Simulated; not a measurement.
Consider the following.

CdO:
```yaml
crystal:
  lattice:
    - [0.00000, 2.38413, 2.38413]
    - [2.38413, 0.00000, 2.38413]
    - [2.38413, 2.38413, 0.00000]
  atoms:
    - { symbol: Cd, position: [0.00000, 0.00000, 0.00000] }
    - { symbol: O, position: [0.50000, 0.50000, 0.50000] }
```

This is the PBE-relaxed structure.

**Question.** All from the unnamed program at the PBE level (PAW), unless another level is named. Estimate the electronic character.

**Answer.** metallic (no gap).

**Question.** Predict the formation energy from the elements (no fitted shifts).

**Answer.** -1.00 eV/atom.

**Question.** Give the density of states at the Fermi level.

**Answer.** 0.06 states/eV per atom (mean over ±0.08 eV).

**Question.** And the gap with spin–orbit coupling?

**Answer.** none (metallic).

Space group Fm-3m (rock salt). The PBE relaxation kept the symmetry of its start. The measured gap is 0.84 eV (lower of two indirect gaps; 0 K or low temperature; 100 K; as given in E. Menéndez-Proupin, G. Gutiérrez, E. Palmero et al., Physical Review B (2004), arXiv:cond-mat/0405700), which this level misses. The references are the lowest solids computed at this level, not always the standard phases (solids in place of the gases). Scalar-relativistic: spin–orbit coupling is off unless named, which matters more the heavier the elements.

Potentials: the earlier of the program's two PAW sets.
